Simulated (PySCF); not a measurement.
PySCF input (M06-2X/def2-TZVPD):

```python
from pyscf import gto, scf, dft

mol = gto.M(
    atom='''
    C    -0.00000000   -0.00000000   -0.62581265
    N     0.00000000    0.00000000    0.53641084
    ''',
    basis='def2-tzvpd',
    charge=1,
    spin=2,
    symmetry='C2v',
    verbose=4,
)

mf = dft.UKS(mol, xc='m062x').density_fit(auxbasis='def2-universal-jkfit')
mf.grids.level = 4
mf.conv_tol = 1e-9
mf.max_cycle = 100
mf.max_memory = 1500
mf.kernel()
if not mf.converged:
    mf = mf.newton()
    mf.kernel(mf.make_rdm1())
mf.analyze()
```

Output:

```
PySCF version 2.14.0

[INPUT] verbose = 4
[INPUT] num. atoms = 2
[INPUT] num. electrons = 12
[INPUT] charge = 1
[INPUT] spin (= nelec alpha-beta = 2S) = 2
[INPUT] symmetry C2v subgroup None
[INPUT] Mole.unit = angstrom
[INPUT] Symbol           X                Y                Z      unit          X                Y                Z       unit  Magmom
[INPUT]  1 C      0.000000000000   0.000000000000  -0.625812650000 AA    0.000000000000   0.000000000000  -1.182614513788 Bohr   0.0
[INPUT]  2 N      0.000000000000   0.000000000000   0.536410840000 AA    0.000000000000   0.000000000000   1.013669577848 Bohr   0.0

nuclear repulsion = 19.123209133073
point group symmetry = Coov, use subgroup C2v
symmetry origin: [ 0.00000000e+00  0.00000000e+00 -2.90727094e-09]
symmetry axis x: [1. 0. 0.]
symmetry axis y: [0. 1. 0.]
symmetry axis z: [0. 0. 1.]
num. orbitals of irrep A1 = 34
num. orbitals of irrep A2 = 8
num. orbitals of irrep B1 = 16
num. orbitals of irrep B2 = 16
number of shells = 26
number of NR pGTOs = 104
number of NR cGTOs = 74
basis = def2-tzvpd
ecp = {}

******** <class 'pyscf.df.df_jk.DFSymAdaptedUKS'> ********
method = DFSymAdaptedUKS
initial guess = minao
damping factor = 0
level_shift factor = 0
DIIS = <class 'pyscf.scf.diis.CDIIS'>
diis_start_cycle = 1
diis_space = 8
diis_damp = 0
SCF conv_tol = 1e-09
SCF conv_tol_grad = None
SCF max_cycles = 100
direct_scf = False
number electrons alpha = 7  beta = 5
XC library pyscf.dft.libxc version 7.1.2
    S. Lehtola, C. Steigemann, M. J. T. Oliveira, and M. A. L. Marques,  SoftwareX 7, 1–5 (2018)
XC functionals = m062x
    Y. Zhao and D. G. Truhlar,  Theor. Chem. Acc. 120, 215 (2008)
    Y. Zhao and D. G. Truhlar,  Theor. Chem. Acc. 120, 215 (2008)
radial grids:
    Treutler-Ahlrichs [JCP 102, 346 (1995); DOI:10.1063/1.469408] (M4) radial grids

becke partition: Becke, JCP 88, 2547 (1988); DOI:10.1063/1.454033
pruning grids: <function nwchem_prune>
grids dens level: 4
symmetrized grids: C2v
atomic radii adjust function: <function treutler_atomic_radii_adjust>
small_rho_cutoff = 0
Freeze 0 electrons in irreps []
    12 free electrons in irreps A1 A2 B1 B2
Set gradient conv threshold to 3.16228e-05
[...]
beta  HOMO (B1) = -0.832698913698039  LUMO (B2) = -0.587887248488358
  HOMO = -0.832698913698  LUMO = -0.587887248488  gap/eV = 6.66166
Extra cycle  E= -92.1943605499975  delta_E= -3.48e-11  |g|= 2.84e-06  |ddm|= 1.18e-05
converged SCF energy = -92.1943605499975  <S^2> = 2.006939  2S+1 = 3.0046224
**** SCF Summaries ****
Total Energy =                         -92.194360549997498
Nuclear Repulsion Energy =              19.123209133073026
One-electron Energy =                 -156.916933943148933
Two-electron Energy =                   45.599364260078410
Two-electron Coulomb Energy =           57.427263118883445
DFT Exchange-Correlation Energy =      -11.827898858805035
HOMO-LUMO gap [eV] =                     6.661664724219652
Wave-function symmetry = B2
alpha occupancy for each irrep:     A1   A2   B1   B2
                                     5    0    1    1
beta  occupancy for each irrep:     A1   A2   B1   B2
                                     4    0    1    0
**** MO energy ****
alpha MO #1 (A1 #1), energy= -15.2578908095018 occ= 1
alpha MO #2 (A1 #2), energy= -11.1145517852941 occ= 1
alpha MO #3 (A1 #3), energy= -1.52164604553977 occ= 1
alpha MO #4 (A1 #4), energy= -0.973597447056932 occ= 1
alpha MO #5 (B2 #1), energy= -0.902148204121699 occ= 1
alpha MO #6 (B1 #1), energy= -0.8693633093377 occ= 1
alpha MO #7 (A1 #5), energy= -0.86831986280918 occ= 1
alpha MO #8 (B2 #2), energy= -0.359187186688236 occ= 0
alpha MO #9 (B1 #2), energy= -0.332274945553756 occ= 0
alpha MO #10 (A1 #6), energy= -0.160911059876923 occ= 0
alpha MO #11 (A1 #7), energy= -0.109057361448258 occ= 0
alpha MO #12 (B2 #3), energy= -0.0496700222163604 occ= 0
alpha MO #13 (B1 #3), energy= -0.0463211985192908 occ= 0
alpha MO #14 (A1 #8), energy= -0.0317288340891187 occ= 0
alpha MO #15 (A1 #9), energy= -0.0192396611021398 occ= 0
alpha MO #16 (A2 #1), energy= -0.0186193342657019 occ= 0
alpha MO #17 (B2 #4), energy= 0.0237058648522674 occ= 0
alpha MO #18 (B1 #4), energy= 0.0293307538748465 occ= 0
alpha MO #19 (A1 #10), energy= 0.0948204326103088 occ= 0
alpha MO #20 (A1 #11), energy= 0.14168263553696 occ= 0
alpha MO #21 (A1 #12), energy= 0.170835338906807 occ= 0
alpha MO #22 (A1 #13), energy= 0.181997561497297 occ= 0
alpha MO #23 (A2 #2), energy= 0.182186530188142 occ= 0
alpha MO #24 (B2 #5), energy= 0.194777035606204 occ= 0
alpha MO #25 (B1 #5), energy= 0.196223345932496 occ= 0
alpha MO #26 (A1 #14), energy= 0.347822248524736 occ= 0
alpha MO #27 (B2 #6), energy= 0.414879670836827 occ= 0
alpha MO #28 (B1 #6), energy= 0.423999980920481 occ= 0
alpha MO #29 (A1 #15), energy= 0.424015253852101 occ= 0
alpha MO #30 (A1 #16), energy= 0.503030219129293 occ= 0
alpha MO #31 (A2 #3), energy= 0.504697250286635 occ= 0
alpha MO #32 (A1 #17), energy= 0.5506414747842 occ= 0
alpha MO #33 (B2 #7), energy= 0.626419665255642 occ= 0
alpha MO #34 (B1 #7), energy= 0.641248458817414 occ= 0
alpha MO #35 (A1 #18), energy= 0.919596604984545 occ= 0
alpha MO #36 (A1 #19), energy= 1.0394651742362 occ= 0
alpha MO #37 (A2 #4), energy= 1.0402049516101 occ= 0
alpha MO #38 (A1 #20), energy= 1.11392772440361 occ= 0
alpha MO #39 (B2 #8), energy= 1.13479065289342 occ= 0
alpha MO #40 (B1 #8), energy= 1.1575748381982 occ= 0
alpha MO #41 (B2 #9), energy= 1.24940500930145 occ= 0
alpha MO #42 (A1 #21), energy= 1.26106299922057 occ= 0
alpha MO #43 (B1 #9), energy= 1.2616049663058 occ= 0
alpha MO #44 (A1 #22), energy= 1.62524999302689 occ= 0
alpha MO #45 (B2 #10), energy= 2.01722341582618 occ= 0
alpha MO #46 (B1 #10), energy= 2.04993337560936 occ= 0
alpha MO #47 (A1 #23), energy= 2.05192039295267 occ= 0
alpha MO #48 (B2 #11), energy= 2.22459337509161 occ= 0
alpha MO #49 (B1 #11), energy= 2.22527251945518 occ= 0
alpha MO #50 (A1 #24), energy= 2.35319852343075 occ= 0
alpha MO #51 (A2 #5), energy= 2.35326265287326 occ= 0
alpha MO #52 (B2 #12), energy= 2.55620172373539 occ= 0
alpha MO #53 (B1 #12), energy= 2.58105902742717 occ= 0
alpha MO #54 (A1 #25), energy= 2.608997079722 occ= 0
alpha MO #55 (A2 #6), energy= 2.62203912693275 occ= 0
alpha MO #56 (A1 #26), energy= 2.62595794552237 occ= 0
alpha MO #57 (B2 #13), energy= 2.93737578218143 occ= 0
alpha MO #58 (B1 #13), energy= 2.9539248296818 occ= 0
alpha MO #59 (A1 #27), energy= 3.14213141740605 occ= 0
alpha MO #60 (B2 #14), energy= 3.51872131021886 occ= 0
alpha MO #61 (B1 #14), energy= 3.5192499023514 occ= 0
alpha MO #62 (A1 #28), energy= 3.55148550459289 occ= 0
alpha MO #63 (A2 #7), energy= 4.01689780518054 occ= 0
alpha MO #64 (A1 #29), energy= 4.01726338174715 occ= 0
alpha MO #65 (A1 #30), energy= 4.25931977149311 occ= 0
alpha MO #66 (A2 #8), energy= 4.25962101060861 occ= 0
alpha MO #67 (B2 #15), energy= 4.39621483652948 occ= 0
alpha MO #68 (B1 #15), energy= 4.43562535277576 occ= 0
alpha MO #69 (A1 #31), energy= 4.90963395724557 occ= 0
alpha MO #70 (B2 #16), energy= 4.92236454155379 occ= 0
alpha MO #71 (B1 #16), energy= 4.95701153633599 occ= 0
alpha MO #72 (A1 #32), energy= 5.28970898796519 occ= 0
alpha MO #73 (A1 #33), energy= 21.6766511326996 occ= 0
alpha MO #74 (A1 #34), energy= 31.7549126559397 occ= 0
beta  MO #1 (A1 #1), energy= -15.2517016867958 occ= 1
beta  MO #2 (A1 #2), energy= -11.0941586773452 occ= 1
beta  MO #3 (A1 #3), energy= -1.44664425116392 occ= 1
beta  MO #4 (A1 #4), energy= -0.87211662302704 occ= 1
beta  MO #5 (B1 #1), energy= -0.832698913698039 occ= 1
beta  MO #6 (B2 #1), energy= -0.587887248488358 occ= 0
beta  MO #7 (A1 #5), energy= -0.548069005221031 occ= 0
beta  MO #8 (B1 #2), energy= -0.298051571076927 occ= 0
beta  MO #9 (B2 #2), energy= -0.267187887140755 occ= 0
beta  MO #10 (A1 #6), energy= -0.155819178124517 occ= 0
beta  MO #11 (A1 #7), energy= -0.120901078216946 occ= 0
beta  MO #12 (B2 #3), energy= -0.0683393756380318 occ= 0
beta  MO #13 (B1 #3), energy= -0.0569333379074355 occ= 0
beta  MO #14 (A1 #8), energy= -0.0549980867777628 occ= 0
beta  MO #15 (A1 #9), energy= -0.0404051193498155 occ= 0
beta  MO #16 (A2 #1), energy= -0.0383891743736098 occ= 0
beta  MO #17 (B2 #4), energy= 0.0160156773399931 occ= 0
beta  MO #18 (B1 #4), energy= 0.0163007279477193 occ= 0
beta  MO #19 (A1 #10), energy= 0.0781448952437561 occ= 0
beta  MO #20 (A1 #11), energy= 0.109554957993261 occ= 0
beta  MO #21 (A1 #12), energy= 0.169003474931879 occ= 0
beta  MO #22 (B2 #5), energy= 0.169326568388995 occ= 0
beta  MO #23 (A2 #2), energy= 0.171683025874838 occ= 0
beta  MO #24 (A1 #13), energy= 0.186250798013266 occ= 0
beta  MO #25 (B1 #5), energy= 0.192202724076667 occ= 0
beta  MO #26 (A1 #14), energy= 0.345124859476257 occ= 0
beta  MO #27 (B2 #6), energy= 0.397449591772989 occ= 0
beta  MO #28 (B1 #6), energy= 0.420895105063271 occ= 0
[...]
```

This state (charge 1, triplet) is run at the relaxed geometry of the species with charge 0 and multiplicity 2.
